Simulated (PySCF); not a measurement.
**trifluoroethylene: calculation against experiment**

**The experiment to reproduce.**

From NIST CCCBDB Release 22 (SRD 101), experimental dipoles, for the gas: dipole moment (microwave Stark effect) 1.4 D.

The runs below try to reproduce these values; the comparison stands at the end.

Trifluoroethylene, C2HF3.
Atom-mapped SMILES: `[F:1][CH:2]=[C:3]([F:4])[F:5]` (hydrogens: H6 on C2)

Geometry (PBE0-D3(BJ)/def2-SVP, Å), atoms numbered from 1 in this order:
```
atom  x, y, z in Å
F1     0.991    1.461    0.147
C2     0.672    0.175    0.067
C3    -0.593   -0.214   -0.062
F4    -1.622    0.589   -0.123
F5    -0.942   -1.474   -0.141
H6     1.495   -0.538    0.113
```

The PySCF runs (gas phase, on this PBE0-D3(BJ)/def2-SVP geometry; no spin–orbit coupling):

```json
{"level": "PBE0-D3(BJ)/def2-SVP, grid level 1", "job": "geometry optimisation from an MMFF94s start", "basis functions": "75"}
{"level": "wB97X-D/pcSseg-2", "job": "shieldings", "basis functions": "194"}
{"level": "B3LYP/pcSseg-2", "job": "shieldings", "basis functions": "194"}
{"level": "HF/pcSseg-2", "job": "shieldings", "basis functions": "194"}
{"level": "LDA/pcSseg-2", "job": "shieldings", "basis functions": "194"}
{"level": "B97-2/pcSseg-2", "job": "shieldings", "basis functions": "194"}
{"level": "BHandHLYP/pcSseg-2", "job": "shieldings", "basis functions": "194"}
{"level": "PBE0/6-311+G(2d,p)", "job": "shieldings, charges and field gradients", "basis functions": "141"}
{"level": "PBE0/6-31G", "job": "shieldings, charges and field gradients", "basis functions": "47"}
{"level": "PBE0/STO-3G", "job": "shieldings, charges and field gradients", "basis functions": "26"}
{"level": "PBE0/def2-TZVP", "job": "shieldings, charges and field gradients", "basis functions": "161"}
{"level": "WP04/pcSseg-2", "job": "shieldings", "basis functions": "194"}
```

All basis functions are spherical.

Results beside the measurements:

**Dipole moment.** Measured: 1.4 D (NIST CCCBDB Release 22 (SRD 101), experimental dipoles).

```csv
level,computed (D),computed − measured (D),% (from the printed values)
PBE0-D3(BJ)/def2-SVP,1.18,-0.22,-16
wB97X-D/pcSseg-2,1.25,-0.15,-11
B3LYP/pcSseg-2,1.24,-0.16,-11
HF/pcSseg-2,1.46,+0.06,+4
LDA/pcSseg-2,1.17,-0.23,-16
B97-2/pcSseg-2,1.22,-0.18,-13
BHandHLYP/pcSseg-2,1.36,-0.04,-3
"PBE0/6-311+G(2d,p)",1.25,-0.15,-11
PBE0/6-31G,1.46,+0.06,+4
PBE0/STO-3G,0.50,-0.90,-64
PBE0/def2-TZVP,1.19,-0.21,-15
WP04/pcSseg-2,1.38,-0.02,-1
```

12 of the 27 levels run are shown, the closest and the furthest among them. Closest is WP04/pcSseg-2 (-0.02 D), furthest PBE0/STO-3G (-0.90 D); one molecule doesn't rank methods. The computed dipoles belong to one fixed geometry; measured ones are averaged over vibrations unless marked μe. Magnitudes are compared, not signs.

No measured geometry was used, and the causes of the misses weren't examined.

Cost: 12 timed runs behind this (inputs of 6 atoms) took 2.1 to 22 s of wall time each (median 14 s), on one thread of Arm Neoverse N1 or Arm Neoverse V1 (where recorded). Among them: PBE0/STO-3G NMR shielding, 2.1 s; HF/pcSseg-2 NMR shielding, 4.9 s; PBE0/6-311+G(2d,p) NMR shielding, 12 s; BHandHLYP/pcSseg-2 NMR shielding, 16 s; B97-2/pcSseg-2 NMR shielding, 19 s; wB97X-D/pcSseg-2 NMR shielding, 22 s. This isn't a like-for-like benchmark. Some hosts were shared with other jobs, which can slow a run.
